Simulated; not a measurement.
Computed properties of EuO

EuO:
```yaml
crystal:
  lattice:
    - [0.00000, 2.48406, 2.48406]
    - [2.48406, 0.00000, 2.48406]
    - [2.48406, 2.48406, 0.00000]
  atoms:
    - { symbol: O, position: [0.00000, 0.00000, 0.00000] }
    - { symbol: Eu, position: [0.50000, 0.50000, 0.50000] }
```
The run is spin-polarised; directions of the spins, atom by atom: 0 ↑.

Space group Fm-3m (No. 225), rock salt; conventional cell a = 4.9681 Å, b = 4.9681 Å, c = 4.9681 Å, α = 90.00°, β = 90.00°, γ = 90.00°.

Method: PBEsol in a plane-wave PAW code. Structure relaxed to zero pressure with the same functional. Other levels are named where they apply.

### Cell and energy

Volume per atom: 15.33 Å³
Density: 9.10 g/cm³
Formation energy from the elements (no fitted shifts): -279 kJ/mol of atoms

### Electronic structure

- Electronic character: metallic (no gap)
- Density of states at the Fermi level: 0.76 states/eV per atom (mean over ±0.08 eV)

### Magnetism

- Magnetic order: ferromagnetic
- Net moment: 3.46 μB per atom

### Mechanics

* **Bulk modulus (Birch–Murnaghan fit)**: 111 GPa
* **Pressure derivative B′**: 4.6
* **Mechanical stability**: stable (all eigenvalues of C positive)
* **Hill bulk and shear moduli**: 112 and 72.3 GPa
* **Young's modulus**: 178 GPa
* **Poisson's ratio**: 0.23
* **Debye temperature from the elastic constants**: 374 K

Measured values beside these (the calculation is for a static lattice, so differences also hold thermal and zero-point effects unless the basis says static lattice):

| quantity | measured | PBEsol | basis and source |
|---|---|---|---|
| gap (eV) | 1.12 | 0.00 (no spin–orbit coupling) | compiled measured gap; kind and temperature not stated; temperature not stated; sources disagree; as given in Manish Kothakonda, Aaron D. Kaplan, Eric B. Isaacs et al., ACS Materials Au (2022), arXiv:2208.02841 |
| a (Å) | 5.127 | 4.968 | 0 K or low temperature; 10 K; as given in arXiv:1203.6771 |
| B₀ (GPa) | 118 | 111 | room temperature; sources disagree; as given in arXiv:1003.2039 |
| ΔH_f (eV/atom) | -3.06 | -2.90 | room temperature; 298 K; as given in Amanda Wang, Ryan Kingsbury, Matthew McDermott et al., Scientific Reports (2021), doi:10.1038/s41598-021-94550-5 |

The PBEsol relaxation kept the symmetry of its start. Magnetic state: ferromagnetic, chosen from 3 collinear starts compared on coarse meshes (ties went to the first, and starts can fall back to one state), not a proven ground state. Textbook magnetic order: ferromagnetic. Caveat: open 4f shells can settle in a state that is not the lowest. No Hubbard U is applied. As this level gives no gap, shear constants depend on the k-mesh and smearing (Fermi–Dirac, 0.1 eV here). Point labels and valley counts follow the cell and symmetry of the run, lower than the named group. The references are the lowest solids computed at this level, not always the standard phases (solids in place of the gases). Spin–orbit coupling is left out wherever it is not named.

Potentials: the later of the program's two PAW sets.
